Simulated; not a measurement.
**SiNH2+ (triplet): correlated methods under varied settings**

Aim: run SiNH2+ (triplet) at one geometry under a spread of methods and options, and see what each costs and gives.

The runs use an electronic-structure code, Gaussian basis; the settings change from run to run.

25 further runs of the same task are left out: 10 for a known fault of the program, 6 that didn't finish, 9 set aside as unsound or not needed.

**1. What is computed**

The geometry is a PBE0/def2-TZVP stationary point (not a proven minimum) of the parent state, kept for this charge and spin.

4 atoms, charge 1, spin multiplicity 3.

Atoms are counted from 1 here; the program's logs count them from 0.

Bond lengths: Si1–N2 1.594 Å, Si1–H3 1.515 Å, N2–H4 1.008 Å. Angles: N2–Si1–H3 110.1°, Si1–N2–H4 134.1°.

**2. NEVPT4(SD)(4,3)/STO-3G**

Contents of in.yaml:

```yaml
crystal:
  periodic: [false, false, false]
  atoms:
    - {symbol: Si, position_ang: [0.000000, -0.122073, 0.533276]}
    - {symbol: N, position_ang: [0.000000, 0.188076, -1.030483]}
    - {symbol: H, position_ang: [0.000000, 1.172580, 1.320024]}
    - {symbol: H, position_ang: [0.000000, -0.384678, -1.859409]}
basis:
  gaussian: {orbitals: STO-3G}
total_charge: 1
magnetization: {spin_polarized: false, initial_magnetization: 2}
correlation: {method: fic_nevpt4_sd, electrons: valence, active_space: {window: {electrons: 4, orbitals: 3}}}
accuracy: high
```

On the command line:

```
$ dft run in.yaml --threads 1 --pin off --events-out ev --progress --plain --max-ram 2393MiB
```

The program printed:

```text
Functional definition: HF
  name "HF"
  cite "Fock, Z. Phys. 61, 126 (1930) doi:10.1007/BF01340294"
  parent pbe
  exchange = exact_x
  correlation = 0
266 factors; integrals over basis functions are off by at most 9.5e-9 eV
mean field evaluation 1: about -9255.2638 eV, gradient 1.7e1 eV
mean field evaluation 2: about -9255.2869 eV, gradient 1.7e1 eV
mean field evaluation 4: about -9256.6985 eV, gradient 2.1e0 eV
mean field evaluation 8: about -9256.7443 eV, gradient 6.3e-2 eV
mean field evaluation 16: about -9256.1134 eV, gradient 8.0e0 eV
mean field evaluation 32: about -9256.7436 eV, gradient 2.5e-2 eV
mean field evaluation 64: about -9256.7398 eV, gradient 1.9e-1 eV
mean field -9256.74365693 eV, -340.1790549460 hartree, gradient 2.7e-8 eV, S^2 2.000000; 7 other end points of the search recorded, 0 dependent functions left out
reference -9256.74365693 eV, -340.1790549460 hartree; 12, 10 occupied and 4, 6 virtual orbitals, 266 factors
state -9256.74365693 eV, -340.1790549460 hartree
state -9256.74365693 eV, -340.1790549460 hartree; corrected -9259.13405502 eV, -340.2669004557 hartree
WARN: 1 active orbitals are nearly empty or full. The corrections depend on them more than the energy does, and are more stable in an active space without them
Total energy: -9259.13405502 eV, -340.2669004557 hartree
```

It took 0.54 s on 1 thread of Arm Neoverse V1, shared host.

From the report: 4 determinants; active occupations 2.00, 1.00, 1.00. The report marks this result as in doubt.

**3. NEVPT2(2,4)/cc-pVDZ**

Changes to in.yaml since step 2:

```diff
@@ -8,6 +8,7 @@
 basis:
-  gaussian: {orbitals: STO-3G}
+  gaussian: {orbitals: cc-pVDZ}
 total_charge: 1
 magnetization: {spin_polarized: false, initial_magnetization: 2}
-correlation: {method: fic_nevpt4_sd, electrons: valence, active_space: {window: {electrons: 4, orbitals: 3}}}
+correlation: {method: sc_nevpt2, electrons: valence, active_space: {window: {electrons: 2, orbitals: 4}, states: [{multiplicity: 3, weights: [1, 1, 1, 1]}], root: 1}}
 accuracy: high
+scf: {lower_state_search: off}
```

The command is unchanged.

The program printed:

```text
Functional definition: HF
  name "HF"
  cite "Fock, Z. Phys. 61, 126 (1930) doi:10.1007/BF01340294"
  parent pbe
  exchange = exact_x
  correlation = 0
these checks for a lower state are left out or cut short: stability, starts, cluster_reference, orbital_swaps, neighbouring_geometries, increment
888 factors; integrals over basis functions are off by at most 3.3e-9 eV
mean field evaluation 1: about -9361.6822 eV, gradient 3.4e1 eV
mean field evaluation 2: about -9361.6898 eV, gradient 3.4e1 eV
mean field evaluation 4: about -9364.7517 eV, gradient 4.4e0 eV
mean field evaluation 8: about -9364.8590 eV, gradient 8.5e-2 eV
mean field -9364.85913515 eV, -344.1522254873 hartree, gradient 5.0e-8 eV, S^2 2.000000; 0 other end points of the search recorded, 0 dependent functions left out
reference -9364.85913515 eV, -344.1522254873 hartree; 12, 10 occupied and 30, 32 virtual orbitals, 888 factors
state -9364.73391015 eV, -344.1476235533 hartree
state -9361.60019971 eV, -344.0324618188 hartree
state -9357.46009195 eV, -343.8803156650 hartree
state -9356.47584514 eV, -343.8441452617 hartree
state -9364.73391015 eV, -344.1476235533 hartree; corrected -9370.38383165 eV, -344.3552543389 hartree
state -9361.60019971 eV, -344.0324618188 hartree; corrected -9367.56944869 eV, -344.2518276726 hartree
state -9357.46009195 eV, -343.8803156650 hartree; corrected -9363.47316967 eV, -344.1012921952 hartree
state -9356.47584514 eV, -343.8441452617 hartree; corrected -9363.11670751 eV, -344.0881924526 hartree
Total energy: -9367.56944869 eV, -344.2518276726 hartree
Checks for a lower state left out: stability, starts, cluster_reference, orbital_swaps, neighbouring_geometries, increment
```

Run time: 0.96 s. Hardware: 1 thread of Arm Neoverse V1, shared host.

From the report: 8 determinants; active occupations (of the averaged states) 0.75, 0.50, 0.50, 0.25.

**4. BCCD on UHF/cc-pVDZ**

Contents of in.yaml:

```yaml
crystal:
  periodic: [false, false, false]
  atoms:
    - {symbol: Si, position_ang: [0.000000, -0.122073, 0.533276]}
    - {symbol: N, position_ang: [0.000000, 0.188076, -1.030483]}
    - {symbol: H, position_ang: [0.000000, 1.172580, 1.320024]}
    - {symbol: H, position_ang: [0.000000, -0.384678, -1.859409]}
basis:
  gaussian: {orbitals: cc-pVDZ}
total_charge: 1
magnetization: {spin_polarized: true, initial_magnetization: 2}
correlation: {method: bccd, electrons: valence, diis_vectors: 12}
accuracy: high
scf: {omitted_lower_state_checks: [cluster_reference]}
```

Same command.

The program printed:

```text
Functional definition: HF
  name "HF"
  cite "Fock, Z. Phys. 61, 126 (1930) doi:10.1007/BF01340294"
  parent pbe
  exchange = exact_x
  correlation = 0
these checks for a lower state are left out or cut short: cluster_reference
888 factors; integrals over basis functions are off by at most 3.3e-9 eV
mean field evaluation 1: about -9361.6362 eV, gradient 2.6e1 eV
mean field evaluation 2: about -9361.6437 eV, gradient 2.6e1 eV
mean field evaluation 4: about -9365.0033 eV, gradient 1.9e0 eV
mean field evaluation 8: about -9365.0585 eV, gradient 2.7e-3 eV
mean field evaluation 16: about -9362.8903 eV, gradient 1.4e1 eV
mean field evaluation 32: about -9364.8633 eV, gradient 2.0e-4 eV
mean field evaluation 64: about -9364.8633 eV, gradient 1.3e-3 eV
mean field evaluation 96: about -9365.0585 eV, gradient 1.5e-3 eV
mean field -9365.05847011 eV, -344.1595509118 hartree, gradient 1.9e-8 eV, S^2 2.024525; 8 other end points of the search recorded, 0 dependent functions left out
6 core orbitals not correlated: weight in the atoms' cores, before any rotation towards them, 1.000 or more for the frozen orbitals, at most 0.000 for the correlated occupied ones
reference -9365.05847011 eV, -344.1595509118 hartree; 6, 4 occupied and 30, 32 virtual orbitals, 888 factors
second order -5.13274024 eV of doubles, -0.00000000 eV of singles
cycle   1  -5.67823156 eV  change   -5.5e-1 eV  update   7.0e-2
cycle   2  -5.90116886 eV  change   -2.2e-1 eV  update   2.9e-2
cycle   3  -5.95911842 eV  change   -5.8e-2 eV  update   1.8e-2
cycle   4  -5.94890429 eV  change    1.0e-2 eV  update   7.9e-3
cycle   5  -5.94937622 eV  change   -4.7e-4 eV  update   3.5e-3
cycle   6  -5.95032732 eV  change   -9.5e-4 eV  update   1.7e-3
cycle   7  -5.95028131 eV  change    4.6e-5 eV  update   6.9e-4
cycle   8  -5.95060725 eV  change   -3.3e-4 eV  update   2.7e-4
cycle   9  -5.95057449 eV  change    3.3e-5 eV  update   1.2e-4
cycle  10  -5.95055416 eV  change    2.0e-5 eV  update   4.9e-5
cycle  11  -5.95057636 eV  change   -2.2e-5 eV  update   2.1e-5
cycle  12  -5.95057122 eV  change    5.1e-6 eV  update   8.1e-6
cycle  13  -5.95056606 eV  change    5.2e-6 eV  update   3.1e-6
cycle  14  -5.95056759 eV  change   -1.5e-6 eV  update   1.3e-6
cycle  15  -5.95056700 eV  change    5.9e-7 eV  update   5.0e-7
cycle  16  -5.95056684 eV  change    1.6e-7 eV  update   2.1e-7
cycle  17  -5.95056663 eV  change    2.1e-7 eV  update   1.0e-7
cycle  18  -5.95056663 eV  change    1.4e-9 eV  update   4.9e-8
cycle  19  -5.95056667 eV  change   -3.9e-8 eV  update   2.6e-8
cycle  20  -5.95056662 eV  change    5.0e-8 eV  update   8.3e-8
cycle  21  -5.95056662 eV  change   -1.4e-9 eV  update   4.0e-8
cycle  22  -5.95056662 eV  change   -2.5e-9 eV  update   1.5e-8
cycle  23  -5.95056661 eV  change    8.7e-9 eV  update   5.9e-9
cycle  24  -5.95056661 eV  change    1.9e-9 eV  update   2.2e-9
cycle  25  -5.95056661 eV  change  -3.0e-10 eV  update  9.3e-10
Total energy: -9371.00903672 eV, -344.3782302013 hartree
Checks for a lower state left out: cluster_reference
```

Run time: 2.9 s. Hardware: 1 thread of Arm Neoverse V1, shared host.

From the report: ⟨S²⟩ of the determinant 2.025 (pure triplet: 2.00); correlation -5.9506 eV; largest double amplitude 0.05.

**5. HF/6-31G***

Changes to in.yaml since step 4:

```diff
@@ -8,7 +8,6 @@
 basis:
-  gaussian: {orbitals: cc-pVDZ}
+  gaussian: {orbitals: "6-31G*"}
 total_charge: 1
 magnetization: {spin_polarized: true, initial_magnetization: 2}
-correlation: {method: bccd, electrons: valence, diis_vectors: 12}
-accuracy: high
-scf: {omitted_lower_state_checks: [cluster_reference]}
+hamiltonian: {xc: hf}
+output: {forces: true, orbitals: {seedname: orbitals}}
```

Launched as before.

The program printed:

```text
Functional definition: HF
  name "HF"
  cite "Fock, Z. Phys. 61, 126 (1930) doi:10.1007/BF01340294"
  parent pbe
  exchange = exact_x
  correlation = 0
367 factors; integrals over basis functions are off by at most 1.0e-3 eV
mean field evaluation 1: about -9361.0985 eV, gradient 2.7e1 eV
mean field evaluation 2: about -9361.1382 eV, gradient 2.7e1 eV
mean field evaluation 4: about -9364.4535 eV, gradient 1.9e0 eV
mean field evaluation 8: about -9364.5106 eV, gradient 2.1e-1 eV
mean field evaluation 16: about -9364.5120 eV, gradient 1.3e-5 eV
mean field evaluation 32: about -9364.4700 eV, gradient 1.7e-1 eV
mean field evaluation 64: about -9364.3298 eV, gradient 4.8e-2 eV
mean field evaluation 96: about -9364.3508 eV, gradient 6.5e-1 eV
mean field evaluation 128: about -9347.3268 eV, gradient 3.8e1 eV
mean field -9364.51202197 eV, -344.1394693131 hartree, gradient 3.6e-6 eV, S^2 2.022608; 5 other end points of the search recorded, 0 dependent functions left out
the calculation of the forces begins
reference -9364.51202197 eV, -344.1394693131 hartree; 12, 10 occupied and 26, 28 virtual orbitals, 367 factors
Total energy: -9364.51202197 eV, -344.1394693131 hartree
Atom 0 at     0.000000    -0.122073     0.533276 Å, force    -0.000000     0.191138     4.555886 eV/Å
Atom 1 at     0.000000     0.188076    -1.030483 Å, force     0.000000     0.376883    -4.278078 eV/Å
Atom 2 at     0.000000     1.172580     1.320024 Å, force     0.000000    -0.721767    -0.174140 eV/Å
Atom 3 at     0.000000    -0.384678    -1.859409 Å, force    -0.000000     0.153746    -0.103668 eV/Å
Dipole moment:    -0.000000    -0.324976     0.151265 e Å
```

It took 0.63 s on 1 thread of Arm Neoverse V1, shared host.

From the report: ⟨S²⟩ of the determinant 2.023 (pure triplet: 2.00).

**6. HF/def2-SVP**

Contents of in.yaml:

```yaml
crystal:
  periodic: [false, false, false]
  atoms:
    - {symbol: Si, position_ang: [0.000000, -0.122073, 0.533276]}
    - {symbol: N, position_ang: [0.000000, 0.188076, -1.030483]}
    - {symbol: H, position_ang: [0.000000, 1.172580, 1.320024]}
    - {symbol: H, position_ang: [0.000000, -0.384678, -1.859409]}
basis:
  gaussian: {orbitals: def2-SVP, fitting: {mean_field: def2-universal-jkfit}}
total_charge: 1
magnetization: {spin_polarized: false, initial_magnetization: 2}
hamiltonian: {xc: hf, pseudopotentials: {relativity: none}}
accuracy: high
output: {orbitals: {seedname: orbitals}}
```

Same command.

The program printed:

```text
Functional definition: HF
  name "HF"
  cite "Fock, Z. Phys. 61, 126 (1930) doi:10.1007/BF01340294"
  parent pbe
  exchange = exact_x
  correlation = 0
241 factors; integrals over basis functions are off by at most 3.8e-1 eV
mean field evaluation 1: about -9357.9493 eV, gradient 3.4e1 eV
mean field evaluation 2: about -9358.3415 eV, gradient 2.7e1 eV
mean field evaluation 4: about -9361.0577 eV, gradient 1.3e0 eV
mean field evaluation 8: about -9361.0721 eV, gradient 9.1e-9 eV
mean field evaluation 16: about -9361.0536 eV, gradient 1.1e-1 eV
mean field evaluation 32: about -9360.9739 eV, gradient 4.4e0 eV
mean field evaluation 64: about -9345.9956 eV, gradient 4.6e1 eV
mean field -9361.07211237 eV, -344.0130549671 hartree, gradient 9.1e-9 eV, S^2 2.000000; 3 other end points of the search recorded, 0 dependent functions left out
reference -9361.07211237 eV, -344.0130549671 hartree; 12, 10 occupied and 30, 32 virtual orbitals, 241 factors
Total energy: -9361.07211237 eV, -344.0130549671 hartree
```

Wall time 0.39 s (1 thread of Arm Neoverse V1, shared host).

**7. CCSD(T)/cc-pVDZ**

Contents of in.yaml:

```yaml
crystal:
  periodic: [false, false, false]
  atoms:
    - {symbol: Si, position_ang: [0.000000, -0.122073, 0.533276]}
    - {symbol: N, position_ang: [0.000000, 0.188076, -1.030483]}
    - {symbol: H, position_ang: [0.000000, 1.172580, 1.320024]}
    - {symbol: H, position_ang: [0.000000, -0.384678, -1.859409]}
basis:
  gaussian: {orbitals: cc-pVDZ}
total_charge: 1
magnetization: {spin_polarized: true, initial_magnetization: 2}
hamiltonian: {xc: {name: B3LYP}}
correlation: {method: ccsd_t, electrons: outside_noble_gas}
```

Launched as before.

The program printed:

```text
Functional definition: B3LYP
  name "B3LYP"
  cite "Stephens, Devlin, Chabalowski & Frisch, J. Phys. Chem. 98, 11623 (1994) doi:10.1021/j100096a001"
  cite "Becke, Phys. Rev. A 38, 3098 (1988) doi:10.1103/PhysRevA.38.3098"
  cite "Lee, Yang & Parr, Phys. Rev. B 37, 785 (1988) doi:10.1103/PhysRevB.37.785"
  cite "Vosko, Wilk & Nusair, Can. J. Phys. 58, 1200 (1980) doi:10.1139/p80-159"
  parameter a0 = 0.2
  parameter ax = 0.72
  parameter ac = 0.81
  exchange = (1 - a0 - ax)*slater_x + ax*b88_x + a0*exact_x
  correlation = (1 - ac)*vwn_rpa_c + ac*lyp_c
407 factors; integrals over basis functions are off by at most 1.3e-3 eV
mean field evaluation 1: about -9357.8534 eV, gradient 7.4e1 eV
mean field evaluation 2: about -9357.9476 eV, gradient 7.4e1 eV
mean field evaluation 4: about -9377.5163 eV, gradient 2.8e1 eV
mean field evaluation 8: about -9388.2725 eV, gradient 4.3e-1 eV
mean field evaluation 16: about -9388.2993 eV, gradient 4.0e-3 eV
mean field evaluation 32: about -9387.9657 eV, gradient 2.7e-1 eV
mean field evaluation 64: about -9338.6940 eV, gradient 2.9e1 eV
mean field evaluation 96: about -9388.2112 eV, gradient 2.0e0 eV
mean field -9388.29934049 eV, -345.0136371453 hartree, gradient 7.1e-6 eV, S^2 2.007068; 6 other end points of the search recorded, 0 dependent functions left out
6 core orbitals not correlated: weight in the atoms' cores, before any rotation towards them, 1.000 or more for the frozen orbitals, at most 0.000 for the correlated occupied ones
reference -9364.66383201 eV, -344.1450482294 hartree; 6, 4 occupied and 30, 32 virtual orbitals, 407 factors
second order -5.48728186 eV of doubles, -0.22112045 eV of singles
cycle   1  -6.04125450 eV  change   -3.4e-1 eV  update   6.5e-2
cycle   2  -6.21566699 eV  change   -1.7e-1 eV  update   2.3e-2
cycle   3  -6.28020544 eV  change   -6.5e-2 eV  update   1.2e-2
cycle   4  -6.28135470 eV  change   -1.1e-3 eV  update   4.3e-3
cycle   5  -6.28151461 eV  change   -1.6e-4 eV  update   1.8e-3
cycle   6  -6.28159175 eV  change   -7.7e-5 eV  update   8.2e-4
cycle   7  -6.28164164 eV  change   -5.0e-5 eV  update   3.2e-4
cycle   8  -6.28170691 eV  change   -6.5e-5 eV  update   1.2e-4
cycle   9  -6.28168952 eV  change    1.7e-5 eV  update   3.9e-5
cycle  10  -6.28168993 eV  change   -4.1e-7 eV  update   1.5e-5
cycle  11  -6.28169292 eV  change   -3.0e-6 eV  update   6.4e-6
perturbative correction -0.17936088 eV, -0.0065913909 hartree
Total energy: -9371.12488582 eV, -344.3824875772 hartree
```

Wall time 5.5 s (1 thread of Arm Neoverse V1, shared host).

From the report: ⟨S²⟩ of the determinant 2.007 (pure triplet: 2.00); correlation -6.4611 eV; T1 0.014; largest double amplitude 0.05. The orbitals are Kohn-Sham ones, so correlation energy and T1 don't compare with those on Hartree-Fock orbitals.

**8. CISD/6-31G***

Contents of in.yaml:

```yaml
crystal:
  periodic: [false, false, false]
  atoms:
    - {symbol: Si, position_ang: [0.000000, -0.122073, 0.533276]}
    - {symbol: N, position_ang: [0.000000, 0.188076, -1.030483]}
    - {symbol: H, position_ang: [0.000000, 1.172580, 1.320024]}
    - {symbol: H, position_ang: [0.000000, -0.384678, -1.859409]}
basis:
  gaussian: {orbitals: "6-31G*"}
total_charge: 1
magnetization: {spin_polarized: false, initial_magnetization: 2}
correlation: {active_space: {ras: {orbitals: [4, 2, 26], electrons: 10, max_holes: 2, max_particles: 2}, fixed_orbitals: true}}
```

Launched as before.

The program printed:

```text
Functional definition: HF
  name "HF"
  cite "Fock, Z. Phys. 61, 126 (1930) doi:10.1007/BF01340294"
  parent pbe
  exchange = exact_x
  correlation = 0
367 factors; integrals over basis functions are off by at most 1.0e-3 eV
mean field evaluation 1: about -9361.1532 eV, gradient 3.5e1 eV
mean field evaluation 2: about -9361.1897 eV, gradient 3.5e1 eV
mean field evaluation 4: about -9364.2108 eV, gradient 4.6e0 eV
mean field evaluation 8: about -9364.3195 eV, gradient 7.7e-2 eV
mean field evaluation 16: about -9363.8998 eV, gradient 6.6e0 eV
mean field evaluation 32: about -9364.1778 eV, gradient 2.3e-3 eV
mean field evaluation 64: about -9364.3076 eV, gradient 2.9e-1 eV
mean field evaluation 96: about -9360.0885 eV, gradient 8.2e-2 eV
mean field evaluation 128: about -9364.1778 eV, gradient 1.2e-2 eV
mean field -9364.31957831 eV, -344.1323971391 hartree, gradient 1.4e-6 eV, S^2 2.000000; 10 other end points of the search recorded, 0 dependent functions left out
reference -9364.31957831 eV, -344.1323971391 hartree; 12, 10 occupied and 26, 28 virtual orbitals, 367 factors
state -9369.79309829 eV, -344.3335452881 hartree
Total energy: -9369.79309829 eV, -344.3335452881 hartree
```

Wall time 1.7 s (1 thread of Arm Neoverse V1, shared host).

From the report: 50,544 determinants.

(Part 1 of 2 ends here.)
